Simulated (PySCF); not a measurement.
# Bicyclo[2.1.0]pent-2-ene (C₅H₆): geometry, NMR shifts, spin-spin couplings, electronic excitations and core binding energies

Wanted: the NMR shifts, spin-spin couplings, electronic excitations and core binding energies of Bicyclo[2.1.0]pent-2-ene (C₅H₆) (`C1=C[C@H]2C[C@@H]12`), by calculation.

Computed with PySCF 2.14.0, with density-fitted response routines of our own, on a single molecule in the gas phase. Atoms are numbered from 0 throughout.

## 1. Starting geometry

11 atoms, charge 0, multiplicity 1; geometry from: MMFF94s.

Bonds of the start (Å): C0–C1 1.35, C1–C2 1.53, C2–C3 1.50, C3–C4 1.50, C4–C0 1.53, C4–C2 1.51, C0–H5 1.09, C1–H6 1.09, C2–H7 1.08, C3–H8 1.08, C3–H9 1.08, C4–H10 1.08.

## 2. Geometry optimisation at PBE0-D3(BJ)/def2-SVP

The job: settings as JSON, then the geometry in Å.

```
{"job": {"xc": "PBE0", "basis": "def2-SVP", "d3": "d3bj", "grid": 1, "kind": "geom"}, "charge": 0, "multiplicity": 1}
C      0.971289     0.984802    -0.281689
C      1.330962    -0.314142    -0.349914
C      0.007889    -0.797190     0.244901
C     -1.347683    -0.361252    -0.226894
C     -0.395625     0.660081     0.321442
H      1.470981     1.910113    -0.558191
H      2.226940    -0.820003    -0.701588
H      0.078071    -1.355026     1.172086
H     -1.538368    -0.358012    -1.293832
H     -2.207834    -0.630966     0.373613
H     -0.596622     1.081595     1.300065
```

**Question.** This job is followed by: GIAO PBE0/pcSseg-1 NMR shielding, non-relativistic, gas phase; B3LYP/pcJ-1 indirect spin-spin coupling, non-relativistic, gas phase; TDDFT B3LYP/def2-SVPD, vertical, gas phase, core orbitals frozen in the response; GIAO wB97X-D/pcSseg-2 NMR shielding, non-relativistic, gas phase; delta-SCF UKS SCAN, pcX-2 on the ionised atom, pcseg-1 elsewhere, spin-free X2C. What will the session give for the following? point group; rotational constants (main isotopes); 13C shifts against TMS (PBE0/pcSseg-1, means over atoms taken as alike); 1H shifts against TMS (PBE0/pcSseg-1, means over atoms taken as alike); largest coupling of the table (B3LYP/pcJ-1); lowest singlet (B3LYP/def2-SVPD); brightest single state of those computed; lowest triplet; vertical ionisation energy (ΔSCF); C1s binding energies, SCAN/pcX-2; range of the shift of C0.

**Answer**, as computed:

| quantity | value |
| --- | --- |
| point group | Cs |
| rotational constants (main isotopes) | 10.93, 6.54, 5.25 GHz |
| 13C shifts against TMS (PBE0/pcSseg-1, means over atoms taken as alike) | 156.0, 57.6, 18.8 ppm |
| 1H shifts against TMS (PBE0/pcSseg-1, means over atoms taken as alike) | 6.60, 2.08, 1.95, 1.63 ppm |
| largest coupling of the table (B3LYP/pcJ-1) | 1J(C,H) C2–H7, 190.2 Hz |
| lowest singlet (B3LYP/def2-SVPD) | 5.02 eV (247 nm), f = 0.016 |
| brightest single state of those computed | state 10, 7.78 eV, f = 0.059 |
| lowest triplet | 3.48 eV |
| vertical ionisation energy (ΔSCF) | 8.60 eV |
| C1s binding energies, SCAN/pcX-2 | C3 290.86, C2 290.66, C0 290.28 eV |
| range of the shift of C0 | 156.0 to 160.7 ppm |

What this shows: The optimisation took 8 steps and gained 0.570 eV; among the close pairs (by a distance rule), C0–C4 changed most, from 1.529 to 1.514 Å. No frequency check was run at this level, so the end point may be a saddle. H5, H6 (mean) (hydrogen on an alkene CH) lies farthest downfield among hydrogen, at 6.60 ppm; olefinic region. At PBE0/pcSseg-1: The largest span, 236 ppm, is at C0, C1, where the paramagnetic term is -224 ppm. Couplings across rotatable bonds belong to this one conformer; where others are populated, the observed values are averages. The lowest singlet, at 5.02 eV, is HOMO→LUMO 0.94 and is weak; of the 10 states computed, the strongest absorption comes from state 10 at 7.78 eV (the last computed, so partners may be missing). The lowest triplet lies 1.54 eV below the lowest singlet (triplets in Tamm-Dancoff, singlets in full TDDFT). The orbital energy would give 6.23 eV for ionisation, ΔSCF gives 8.60 eV. The dipole moment, 0.45 D, compares with 0.40 D measured (one conformer here). Across the 2 runs the shift of C0 (with its like atoms) moves most, between 156.0 (PBE0/pcSseg-1) and 160.7 ppm (wB97X-D/pcSseg-2).

**Sources of the measured values.**

From NIST CCCBDB Release 22 (SRD 101), experimental dipoles, for the gas: dipole moment 0.401 D.

Cost: 6 timed runs behind this (inputs of 11 atoms) took 12 to 59 s of wall time each (median 32 s), on one thread (processor not recorded). Of these: PBE0/pcSseg-1 NMR shielding, 12 s; B3LYP/pcJ-1 indirect spin-spin coupling, 21 s; TDDFT B3LYP/def2-SVPD, 32 s; PBE0-D3(BJ)/def2-SVP geometry optimisation, 39 s; wB97X-D/pcSseg-2 NMR shielding, 59 s. Each time covers all that its run computed.
